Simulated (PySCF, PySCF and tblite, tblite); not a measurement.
# C5H8: conformers and averaged spectra, part 2 of 2

PySCF and tblite. Atoms count from 0. Earlier steps stand in the parts before.

## Step 10: Shieldings, conformer 3: PBE0/pcSseg-1 in chloroform

What the job is given:

```
{"job": {"xc": "PBE0", "basis": "pcSseg-1", "solvent": "chloroform", "kind": "nmr", "pop": false}, "charge": 0, "multiplicity": 1}
C      2.092007     0.047116    -0.291340
C      1.025031    -0.466190     0.321841
C      0.058816     0.306155     1.162735
C     -1.351443     0.335927     0.643140
C     -1.745681    -0.051446    -0.570523
H      2.763909    -0.576357    -0.886994
H      2.336079     1.112035    -0.217142
H      0.810775    -1.536800     0.211144
H      0.039654    -0.123702     2.181789
H      0.416783     1.343502     1.293546
H     -2.100315     0.725964     1.343492
H     -2.794852     0.012909    -0.869140
H     -1.036021    -0.436707    -1.308844
```

Standard output:

```text
coarse grid: 10392 points
cycle   1  E = -194.9627939673  dE =  3.688e-01  |g| = 3.464e-01  |ddm| = 3.078e+00
cycle   2  E = -194.9659727260  dE = -3.179e-03  |g| = 3.398e-01  |ddm| = 5.697e-01
cycle   3  E = -194.9969457642  dE = -3.097e-02  |g| = 2.445e-02  |ddm| = 2.864e-01
cycle   4  E = -194.9969560724  dE = -1.031e-05  |g| = 2.393e-02  |ddm| = 3.500e-02
cycle   5  E = -194.9971003001  dE = -1.442e-04  |g| = 2.901e-03  |ddm| = 1.807e-02
cycle   6  E = -194.9971021522  dE = -1.852e-06  |g| = 6.821e-04  |ddm| = 2.895e-03
final grid: 99016 points
cycle   7  E = -195.0278231050  dE = -2.147e-05  |g| = 6.788e-03  |ddm| = 2.251e-02
cycle   8  E = -195.0278207949  dE =  2.310e-06  |g| = 7.471e-03  |ddm| = 1.182e-02
cycle   9  E = -195.0278355261  dE = -1.473e-05  |g| = 1.193e-03  |ddm| = 6.398e-03
cycle  10  E = -195.0278358830  dE = -3.570e-07  |g| = 1.266e-04  |ddm| = 8.856e-04
cycle  11  E = -195.0278358870  dE = -3.934e-09  |g| = 2.811e-05  |ddm| = 1.157e-04
cycle  12  E = -195.0278358871  dE = -1.114e-10  |g| = 1.796e-05  |ddm| = 3.546e-05
converged SCF energy = -195.0278358871

GIAO shielding tensors (ppm)
atom      isotropic    diamagn.    paramagn.     s11        s22        s33       span
  0 C       58.420     254.968    -196.547    -57.580     78.245    154.596    212.176
  1 C       38.835     257.090    -218.255    -85.600     43.796    158.309    243.908
  2 C      143.719     247.705    -103.986    133.846    137.109    160.200     26.354
  3 C       36.772     256.215    -219.443    -87.141     41.373    156.084    243.225
  4 C       62.875     256.299    -193.425    -51.728     72.961    167.390    219.118
  5 H       25.723      29.447      -3.724     22.650     25.038     29.482      6.833
  6 H       25.745      30.833      -5.089     22.424     25.273     29.537      7.114
  7 H       25.074      32.066      -6.993     22.965     25.044     27.212      4.246
  8 H       28.298      29.184      -0.885     24.448     27.158     33.289      8.842
  9 H       28.452      30.582      -2.130     25.119     27.909     32.327      7.208
 10 H       24.957      29.868      -4.911     23.540     24.194     27.136      3.596
 11 H       25.803      28.862      -3.059     23.385     25.046     28.979      5.594
 12 H       25.917      32.444      -6.526     23.222     24.447     30.083      6.861
```

It took 6 s on 1 thread of Intel Xeon 6975P-C, shared host; peak memory 0.69 GiB.

Key values: HOMO -7.35 eV, LUMO 0.28 eV; dipole 0.52 D.

## Step 11: Single-point energy, conformer 3: TPSS/def2-TZVP in chloroform

Changed since step 10:

```diff
@@ -1,2 +1,2 @@
-{"job": {"xc": "PBE0", "basis": "pcSseg-1", "solvent": "chloroform", "kind": "nmr", "pop": false}, "charge": 0, "multiplicity": 1}
+{"job": {"xc": "TPSS", "basis": "def2-TZVP", "solvent": "chloroform", "kind": "sp"}, "charge": 0, "multiplicity": 1}
 C      2.092007     0.047116    -0.291340
```

Standard output:

```text
coarse grid: 45680 points
cycle   1  E = -195.3338920064  dE =  2.158e-01  |g| = 5.068e-01  |ddm| = 2.592e+00
cycle   2  E = -195.2866047736  dE =  4.729e-02  |g| = 6.505e-01  |ddm| = 1.049e+00
cycle   3  E = -195.4049960670  dE = -1.184e-01  |g| = 4.664e-02  |ddm| = 6.703e-01
cycle   4  E = -195.4049525742  dE =  4.349e-05  |g| = 4.865e-02  |ddm| = 6.241e-02
cycle   5  E = -195.4055497613  dE = -5.972e-04  |g| = 1.076e-02  |ddm| = 3.484e-02
cycle   6  E = -195.4055798561  dE = -3.009e-05  |g| = 1.042e-03  |ddm| = 8.199e-03
cycle   7  E = -195.4055798810  dE = -2.491e-08  |g| = 1.025e-03  |ddm| = 1.424e-03
final grid: 99016 points
cycle   8  E = -195.4056007153  dE =  1.206e-06  |g| = 2.410e-03  |ddm| = 5.766e-03
cycle   9  E = -195.4055932602  dE =  7.455e-06  |g| = 5.749e-03  |ddm| = 5.058e-03
cycle  10  E = -195.4056022825  dE = -9.022e-06  |g| = 2.410e-04  |ddm| = 3.573e-03
cycle  11  E = -195.4056022963  dE = -1.387e-08  |g| = 1.695e-05  |ddm| = 1.484e-04
cycle  12  E = -195.4056022964  dE = -3.348e-11  |g| = 1.276e-05  |ddm| = 1.861e-05
converged SCF energy = -195.4056022964
```

Run time: 11 s. Hardware: 1 thread of Intel Xeon 6975P-C, shared host; peak memory 0.83 GiB.

In short: HOMO -6.22 eV, LUMO -0.60 eV; dipole 0.56 D.

## Step 12: The ensemble: properties at PBE0/pcSseg-1 in chloroform

What the job is given:

```
{"job": {"study": "conf", "smiles": "C=CCC=C", "search": {"seed": 7461, "n_embed": 90, "ff_keep": 18, "window": 3.0, "nmax": 4, "temps": [200, 250, 298.15, 350, 400], "t_ref": 298.15, "order": 0.002, "geom": true}, "level": {"nmr": {"xc": "PBE0", "basis": "pcSseg-1", "solvent": "chloroform"}, "sp": {"xc": "TPSS", "basis": "def2-TZVP", "solvent": "chloroform"}}, "kind": "conf"}, "charge": 0, "multiplicity": 1}
C      2.092007     0.047116    -0.291340
C      1.025031    -0.466190     0.321841
C      0.058816     0.306155     1.162735
C     -1.351443     0.335927     0.643140
C     -1.745681    -0.051446    -0.570523
H      2.763909    -0.576357    -0.886994
H      2.336079     1.112035    -0.217142
H      0.810775    -1.536800     0.211144
H      0.039654    -0.123702     2.181789
H      0.416783     1.343502     1.293546
H     -2.100315     0.725964     1.343492
H     -2.794852     0.012909    -0.869140
H     -1.036021    -0.436707    -1.308844
```

Standard output:

```text
conformer  sym    E(xTB)   E(DFT)   G(298.15 K)  weight  dipole/D
    1     Cs      0.000    0.325    0.517   0.1984    0.421
    2     C2      0.027    0.000    0.221   0.3270    0.181
    3     C1      0.520    0.204    0.000   0.4746    0.563

mean shielding (ppm) by class
class atoms           200 K      250 K   298.15 K      350 K      400 K
  0 C  0,4           61.071     61.096     61.112     61.124     61.133
  1 C  1,3           37.312     37.351     37.377     37.398     37.413
  2 C  2            141.479    141.529    141.563    141.591    141.613
  3 H  5,11          25.843     25.842     25.841      25.84      25.84
  4 H  6,12          25.808      25.81     25.811     25.812     25.813
  5 H  7,10          25.143     25.135     25.129     25.124     25.121
  6 H  8,9           28.381      28.38      28.38     28.379     28.379
```

Hardware: 1 thread of Intel Xeon 6975P-C, shared host.

The search (ETKDG and KDG, MMFF94s, GFN2-xTB) embedded 90 structures, kept 3 distinct ones after the force field and 3 after xTB; 3 were carried on (window 3.0 kcal/mol at the search's own energies). Energies: TPSS/def2-TZVP in chloroform with D3(BJ).

Conformer by conformer (298 K):

| no. | group | mirror pair | ΔE xTB | ΔE DFT | ΔG | weight (%) | μ (D) | C0–C1–C2–C3 (°) | C1–C2–C3–C4 (°) | A, B, C (GHz) |
| --- | --- | --- | --- | --- | --- | --- | --- | --- | --- | --- |
| 1 | Cs | no | 0.00 | 0.33 | 0.52 | 19.8 | 0.42 | 121 | -121 | 14.45, 2.54, 2.43 |
| 2 | C2 | yes | 0.03 | 0.00 | 0.22 | 32.7 | 0.18 | -118 | -117 | 19.78, 2.35, 2.34 |
| 3 | C1 | yes | 0.52 | 0.20 | 0.00 | 47.5 | 0.56 | 117 | -12 | 11.07, 3.15, 2.68 |

Energies in kcal/mol. ΔG holds xTB vibrations and rotation, symmetry numbers and mirror pairs.

Weights (%) by temperature:

| no. | 200 K | 250 K | 298 K | 350 K | 400 K |
| --- | --- | --- | --- | --- | --- |
| 3 | 44.9 | 46.4 | 47.5 | 48.3 | 49.0 |
| 2 | 38.0 | 34.8 | 32.7 | 31.0 | 29.8 |
| 1 | 17.1 | 18.8 | 19.8 | 20.7 | 21.3 |

How the weights hang on the way they are made:

| scheme | 3 | 2 | 1 | mean μ (D) |
| --- | --- | --- | --- | --- |
| DFT free energy | 47 | 33 | 20 | 0.41 |
| DFT energy, symmetry counted | 47 | 33 | 19 | 0.41 |
| DFT energy alone | 31 | 44 | 25 | 0.36 |
| xTB energy, symmetry counted | 30 | 34 | 36 | 0.38 |
| xTB free energy | 30 | 33 | 37 | 0.38 |
| lowest conformer only | 100 | 0 | 0 | 0.56 |
| equal weights | 33 | 33 | 33 | 0.39 |
| conformers found from three starts alone | 71 | 0 | 29 | 0.52 |

Shifts against references run at the same level ($^{13}$C TMS 185.2, $^{1}$H TMS 31.25 ppm of shielding), by class of atoms, at 298 K:

| atoms | environment | no. 3 | no. 2 | no. 1 | average | measured |
| --- | --- | --- | --- | --- | --- | --- |
| C1, C3 | alkene CH | 147.4 | 148.6 | 147.4 | 147.8 | – |
| C0, C4 | terminal =CH2 carbon | 124.5 | 124.3 | 122.6 | 124.1 | – |
| C2 | allylic sp3 CH2 | 41.4 | 45.3 | 45.9 | 43.6 | – |
| H7, H10 | hydrogen on an alkene CH | 6.23 | 5.92 | 6.16 | 6.12 | 5.71 |
| H6, H12 | hydrogen on a terminal =CH2 carbon | 5.42 | 5.48 | 5.41 | 5.44 | – |
| H5, H11 | hydrogen on a terminal =CH2 carbon | 5.48 | 5.36 | 5.30 | 5.41 | – |
| H8, H9 | hydrogen on an allylic sp3 CH2 | 2.87 | 2.85 | 2.89 | 2.87 | – |

Measured: solution, not stated per compound (mostly CDCl3 or CCl4); Pretsch, Buehlmann, Badertscher, Structure Determination of Organic Compounds, 4th ed. (2009).

Effective distances for nuclear Overhauser effects, ⟨r⁻⁶⟩^(−1/6) over all pairs of two classes (Å): H5···H6 2.09; H7···H8 2.67; H5···H7 2.72; H6···H8 2.80; H6···H7 3.16; H5···H8 3.94.

## Step 13: What came out

This closing draws on all 2 parts.

| quantity | value |
| --- | --- |
| conformers | 3; the first in weight is no. 3 (C1), 47 % at 298 K |
| root-mean-square dipole | 0.44 D |
| averaged $^{13}$C shifts (PBE0/pcSseg-1 in chloroform) | 147.8, 124.1, 43.6 ppm |
| averaged $^{1}$H shifts (PBE0/pcSseg-1 in chloroform) | 6.12, 5.44, 5.41, 2.87 ppm |

In words: At 298 K conformer 3 holds 47 % of the ensemble (45 % at 200 K, 49 % at 400 K). It is not the lowest in DFT energy (no. 2 is): thermal terms and symmetry numbers together favour it. xTB puts no. 1 lowest, DFT no. 2. Among conformers over 5 %, C2 differs by 4.5 ppm, while the average moves by 0.1 ppm from 200 to 400 K. Against 1 measured $^{1}$H shift the average misses by 0.41 ppm, the leading conformer alone by 0.52 ppm. Vibration is missing from the shifts, so part of that gap is not the functional's.
